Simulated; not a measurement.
# H3O (doublet): one geometry, many settings at distance H1–H2 along a hydrogen transfer = 0.693 Å

Aim: run H3O (doublet) at one geometry under a spread of methods and options, and see what each costs and gives.

Computed with an electronic-structure code, Gaussian basis. Level: the settings change from run to run.

6 further runs of the same task are left out: 6 that didn't finish.

## 1. The geometry

The geometry derives from fragments relaxed apart (PBE0/def2-TZVP) and kept rigid, so it is no stationary point. A hydrogen atom is moved between rigid fragments.

4 atoms, charge 0, spin multiplicity 2.

Atoms are counted from 1 here; the program's logs count them from 0.

Bond lengths: H1–H2 0.693 Å, O3–H4 0.973 Å.

## 2. MP2 on ROHF/6-31++G**

Contents of in.yaml:

```yaml
crystal:
  periodic: [false, false, false]
  atoms:
    - {symbol: H, position_ang: [-2.042857, 0.049803, 0.000000]}
    - {symbol: H, position_ang: [-1.349857, 0.049803, 0.000000]}
    - {symbol: O, position_ang: [0.186143, 0.049803, 0.000000]}
    - {symbol: H, position_ang: [0.438002, -0.890147, 0.000000]}
basis:
  gaussian: {orbitals: "6-31++G**", point_charges: [{charge: 0.50, position_ang: [3.886, -0.426, -0.837]}]}
magnetization: {spin_polarized: false, initial_magnetization: 1}
correlation: {method: mp2, electrons: outside_noble_gas}
scf: {lower_state_search: full}
```

The run is started by

```console
dft run in.yaml --threads 1 --pin off --events-out ev --progress --plain --max-ram 2393MiB
```

Standard output:

```text
Functional definition: HF
  name "HF"
  cite "Fock, Z. Phys. 61, 126 (1930) doi:10.1007/BF01340294"
  parent pbe
  exchange = exact_x
  correlation = 0
338 factors; integrals over basis functions are off by at most 9.7e-4 eV
mean field evaluation 1: about -2078.8632 eV, gradient 2.4e1 eV
mean field evaluation 2: about -2078.8646 eV, gradient 2.4e1 eV
mean field evaluation 4: about -2081.3542 eV, gradient 3.5e0 eV
mean field evaluation 8: about -2081.5165 eV, gradient 1.6e-1 eV
mean field evaluation 16: about -2081.4702 eV, gradient 5.6e-1 eV
mean field evaluation 32: about -2066.4087 eV, gradient 3.9e1 eV
mean field evaluation 64: about -2081.2121 eV, gradient 4.3e-2 eV
mean field -2081.51731305 eV, -76.4943503515 hartree, gradient 1.8e-6 eV, S^2 0.750000; 8 other end points of the search recorded, 0 dependent functions left out
mean field evaluation 96: about -2081.3739 eV, gradient 4.9e0 eV
1 core orbitals not correlated: weight in the atoms' cores, before any rotation towards them, 1.000 or more for the frozen orbitals, at most 0.000 for the correlated occupied ones
reference -2081.51731305 eV, -76.4943503515 hartree; 5, 4 occupied and 31, 32 virtual orbitals, 338 factors
second order -5.00987132 eV of doubles, -0.08836008 eV of singles
Total energy: -2086.61554445 eV, -76.6817068998 hartree
```

Run time: 0.39 s. Hardware: 1 thread of Arm Neoverse V1, shared host.

## 3. CISD/def2-TZVP

Contents of in.yaml:

```yaml
crystal:
  periodic: [false, false, false]
  atoms:
    - {symbol: H, position_ang: [-2.042857, 0.049803, 0.000000]}
    - {symbol: H, position_ang: [-1.349857, 0.049803, 0.000000]}
    - {symbol: O, position_ang: [0.186143, 0.049803, 0.000000]}
    - {symbol: H, position_ang: [0.438002, -0.890147, 0.000000]}
basis:
  gaussian: {orbitals: def2-TZVP}
magnetization: {spin_polarized: false, initial_magnetization: 1}
hamiltonian: {pseudopotentials: {relativity: scalar}}
correlation: {active_space: {ras: {orbitals: [4, 1, 43], electrons: 9, max_holes: 2, max_particles: 2}, fixed_orbitals: true}}
```

The command is unchanged.

Standard output:

```text
Functional definition: HF
  name "HF"
  cite "Fock, Z. Phys. 61, 126 (1930) doi:10.1007/BF01340294"
  parent pbe
  exchange = exact_x
  correlation = 0
350 factors; integrals over basis functions are off by at most 1.6e-3 eV
mean field evaluation 1: about -2081.3327 eV, gradient 2.3e1 eV
mean field evaluation 2: about -2081.3332 eV, gradient 2.3e1 eV
mean field evaluation 4: about -2083.5987 eV, gradient 3.2e0 eV
mean field evaluation 8: about -2083.7215 eV, gradient 1.4e-1 eV
mean field evaluation 16: about -2083.4045 eV, gradient 2.1e-4 eV
mean field evaluation 32: about -2083.6171 eV, gradient 5.9e-1 eV
mean field -2083.72197453 eV, -76.5753701663 hartree, gradient 1.5e-6 eV, S^2 0.750000; 6 other end points of the search recorded, 0 dependent functions left out
reference -2083.72197453 eV, -76.5753701663 hartree; 6, 5 occupied and 43, 44 virtual orbitals, 350 factors
state -2090.44443193 eV, -76.8224159193 hartree
Total energy: -2090.44443193 eV, -76.8224159193 hartree
Relativity: scalar
```

Run time: 2.1 s. Hardware: 1 thread of Arm Neoverse V1, shared host.

From the report: 40,906 determinants.

## 4. NEVPT2(1,3)/6-31++G**

Contents of in.yaml:

```yaml
crystal:
  periodic: [false, false, false]
  atoms:
    - {symbol: H, position_ang: [-2.042857, 0.049803, 0.000000]}
    - {symbol: H, position_ang: [-1.349857, 0.049803, 0.000000]}
    - {symbol: O, position_ang: [0.186143, 0.049803, 0.000000]}
    - {symbol: H, position_ang: [0.438002, -0.890147, 0.000000]}
basis:
  gaussian: {orbitals: "6-31++G**"}
magnetization: {spin_polarized: false, initial_magnetization: 1}
correlation: {method: sc_nevpt2, electrons: outside_noble_gas, active_space: {window: {electrons: 1, orbitals: 3}}}
```

The command is unchanged.

Standard output (excerpt; [...] marks lines left out):

```text
Functional definition: HF
  name "HF"
  cite "Fock, Z. Phys. 61, 126 (1930) doi:10.1007/BF01340294"
  parent pbe
[...]
338 factors; integrals over basis functions are off by at most 9.7e-4 eV
[...]
mean field -2081.58571997 eV, -76.4968642596 hartree, gradient 5.7e-6 eV, S^2 0.750000; 6 other end points of the search recorded, 0 dependent functions left out
reference -2081.58571997 eV, -76.4968642596 hartree; 6, 5 occupied and 31, 32 virtual orbitals, 338 factors
state -2081.58571997 eV, -76.4968642596 hartree
state -2081.58571997 eV, -76.4968642596 hartree; corrected -2086.68209236 eV, -76.6841524905 hartree
WARN: 2 active orbitals are nearly empty or full. The corrections depend on them more than the energy does, and are more stable in an active space without them
Total energy: -2086.68209236 eV, -76.6841524905 hartree
```

Run time: 0.54 s. Hardware: 1 thread of Arm Neoverse V1, shared host.

From the report: 3 determinants; active occupations 1.00, 0.00, 0.00. The report marks this result as in doubt.

## 5. CCSDT on ROHF/6-31++G**

in.yaml: that of step 4 with these lines changed.

```diff
@@ -10,2 +10,3 @@
 magnetization: {spin_polarized: false, initial_magnetization: 1}
-correlation: {method: sc_nevpt2, electrons: outside_noble_gas, active_space: {window: {electrons: 1, orbitals: 3}}}
+correlation: {method: ccsdt, electrons: outside_noble_gas}
+scf: {omitted_lower_state_checks: [cluster_reference]}
```

Same command.

Standard output (excerpt; [...] marks lines left out):

```text
Functional definition: HF
  name "HF"
  cite "Fock, Z. Phys. 61, 126 (1930) doi:10.1007/BF01340294"
  parent pbe
[...]
575 factors; integrals over basis functions are off by at most 1.8e-7 eV
[...]
mean field -2081.58572754 eV, -76.4968645378 hartree, gradient 6.3e-6 eV, S^2 0.750000; 6 other end points of the search recorded, 0 dependent functions left out
1 core orbitals not correlated: weight in the atoms' cores, before any rotation towards them, 1.000 or more for the frozen orbitals, at most 0.000 for the correlated occupied ones
reference -2081.58572754 eV, -76.4968645378 hartree; 5, 4 occupied and 31, 32 virtual orbitals, 575 factors
second order -4.99101204 eV of doubles, -0.08684445 eV of singles
cycle   1  -5.45287923 eV  change   -3.7e-1 eV  update   6.0e-2
[...]
cycle  17  -5.76832671 eV  change    2.6e-7 eV  update   1.0e-6
Total energy: -2087.35405425 eV, -76.7088466345 hartree
Checks for a lower state left out: cluster_reference
```

It took 5.5 s on 1 thread of Arm Neoverse V1, shared host.

From the report: correlation -5.7683 eV; T1 0.025; largest double amplitude 0.04.

## 6. CCSD/6-31G

in.yaml: that of step 5 with these lines changed.

```diff
@@ -8,5 +8,6 @@
 basis:
-  gaussian: {orbitals: "6-31++G**"}
+  gaussian: {orbitals: 6-31G}
 magnetization: {spin_polarized: false, initial_magnetization: 1}
-correlation: {method: ccsdt, electrons: outside_noble_gas}
-scf: {omitted_lower_state_checks: [cluster_reference]}
+hamiltonian: {xc: {name: B3LYP}, pseudopotentials: {relativity: scalar}}
+correlation: {method: ccsd, electrons: outside_noble_gas}
+scf: {lower_state_search: off}
```

Same command.

Standard output (excerpt; [...] marks lines left out):

```text
Functional definition: B3LYP
  name "B3LYP"
  cite "Stephens, Devlin, Chabalowski & Frisch, J. Phys. Chem. 98, 11623 (1994) doi:10.1021/j100096a001"
  cite "Becke, Phys. Rev. A 38, 3098 (1988) doi:10.1103/PhysRevA.38.3098"
  cite "Lee, Yang & Parr, Phys. Rev. B 37, 785 (1988) doi:10.1103/PhysRevB.37.785"
  cite "Vosko, Wilk & Nusair, Can. J. Phys. 58, 1200 (1980) doi:10.1139/p80-159"
[...]
171 factors; integrals over basis functions are off by at most 1.3e-3 eV
[...]
mean field -2093.20404820 eV, -76.9238299468 hartree, gradient 5.2e-7 eV, S^2 0.750000; 0 other end points of the search recorded, 0 dependent functions left out
1 core orbitals not correlated: weight in the atoms' cores, before any rotation towards them, 1.000 or more for the frozen orbitals, at most 0.000 for the correlated occupied ones
reference -2081.79257251 eV, -76.5044659499 hartree; 5, 4 occupied and 9, 10 virtual orbitals, 171 factors
second order -3.22652956 eV of doubles, -0.22379525 eV of singles
cycle   1  -3.57670502 eV  change   -1.3e-1 eV  update   4.2e-2
[...]
cycle  11  -3.74884055 eV  change    3.1e-6 eV  update   5.8e-6
Total energy: -2085.54141306 eV, -76.6422332991 hartree
Relativity: scalar
Checks for a lower state left out: stability, starts, cluster_reference, orbital_swaps, neighbouring_geometries, increment
```

Wall time 0.42 s (1 thread of Arm Neoverse V1, shared host).

From the report: correlation -3.7488 eV; T1 0.020; largest double amplitude 0.05. The orbitals are Kohn-Sham ones, so correlation energy and T1 don't compare with those on Hartree-Fock orbitals.

## 7. CCSDT(Q)/B/6-31G

Contents of in.yaml:

```yaml
crystal:
  periodic: [false, false, false]
  atoms:
    - {symbol: H, position_ang: [-2.042857, 0.049803, 0.000000]}
    - {symbol: H, position_ang: [-1.349857, 0.049803, 0.000000]}
    - {symbol: O, position_ang: [0.186143, 0.049803, 0.000000]}
    - {symbol: H, position_ang: [0.438002, -0.890147, 0.000000]}
basis:
  gaussian: {orbitals: 6-31G}
magnetization: {spin_polarized: true, initial_magnetization: 1}
hamiltonian: {xc: {name: PBE0}}
correlation: {method: ccsdt_q_b, electrons: all}
scf: {lower_state_search: off}
output: {forces: true}
```

Launched as before.

Standard output (excerpt; [...] marks lines left out):

```text
Functional definition: PBE0
  name "PBE0"
  cite "Adamo & Barone, J. Chem. Phys. 110, 6158 (1999) doi:10.1063/1.478522"
  cite "Perdew, Burke & Ernzerhof, Phys. Rev. Lett. 77, 3865 (1996) doi:10.1103/PhysRevLett.77.3865"
  parent pbe
[...]
267 factors; integrals over basis functions are off by at most 5.2e-8 eV
[...]
mean field -2089.38006794 eV, -76.7833012643 hartree, gradient 3.3e-6 eV, S^2 0.753586; 0 other end points of the search recorded, 0 dependent functions left out
reference -2080.59303823 eV, -76.4603838784 hartree; 6, 5 occupied and 9, 10 virtual orbitals, 267 factors
second order -3.20234459 eV of doubles, -0.14131461 eV of singles
cycle   1  -3.48840862 eV  change   -1.4e-1 eV  update   4.3e-2
[...]
cycle  16  -3.69022202 eV  change    3.6e-8 eV  update   1.6e-7
perturbative correction -0.00693823 eV, -0.0002549752 hartree
[...]
Total energy: -2084.29019848 eV, -76.5962520114 hartree
Atom 0 at    -2.042857     0.049803     0.000000 Å, force    -3.085934    -0.146617     0.000000 eV/Å
Atom 1 at    -1.349857     0.049803     0.000000 Å, force     1.667612     0.150398     0.000000 eV/Å
Atom 2 at     0.186143     0.049803     0.000000 Å, force     1.216139     1.131134    -0.000000 eV/Å
Atom 3 at     0.438002    -0.890147     0.000000 Å, force     0.202183    -1.134916    -0.000000 eV/Å
Dipole moment:     0.081498    -0.404029    -0.000000 e Å
Checks for a lower state left out: starts, cluster_reference, orbital_swaps, neighbouring_geometries, increment
```

Run time: 12 s. Hardware: 1 thread of Arm Neoverse V1, shared host.

From the report: ⟨S²⟩ of the determinant 0.754 (pure doublet: 0.75); correlation -3.6972 eV; T1 0.014; largest double amplitude 0.05. The orbitals are Kohn-Sham ones, so correlation energy and T1 don't compare with those on Hartree-Fock orbitals.

## 8. The runs in one table

 † marks a result that the program doubts.

```
                                         level         correlated  functions  energy (eV)    time
 MP2 on ROHF/6-31++G** (beside a point charge)  outside noble gas         37   -2086.6155  0.39 s
               CISD/def2-TZVP (relativity set)            valence         49   -2090.4444   2.1 s
                       NEVPT2(1,3)/6-31++G** †  outside noble gas         37   -2086.6821  0.54 s
                       CCSDT on ROHF/6-31++G**  outside noble gas         37   -2087.3541   5.5 s
CCSD/6-31G (on B3LYP orbitals, relativity set)  outside noble gas         15   -2085.5414  0.42 s
           CCSDT(Q)/B/6-31G (on PBE0 orbitals)                all         15   -2084.2902    12 s
```

## 9. Summary of results

| quantity | value |
| --- | --- |
| runs | 6 |
| quickest | MP2 on ROHF/6-31++G** (beside a point charge), 0.39 s |
| slowest | CCSDT(Q)/B/6-31G (on PBE0 orbitals), 12 s |

What this shows: Total energies in different bases, with other cores or another treatment of relativity can't be set against each other. CCSDT(Q)/B/6-31G (on PBE0 orbitals) took 30 times as long as MP2 on ROHF/6-31++G** (beside a point charge); the jobs differ in more than the method.
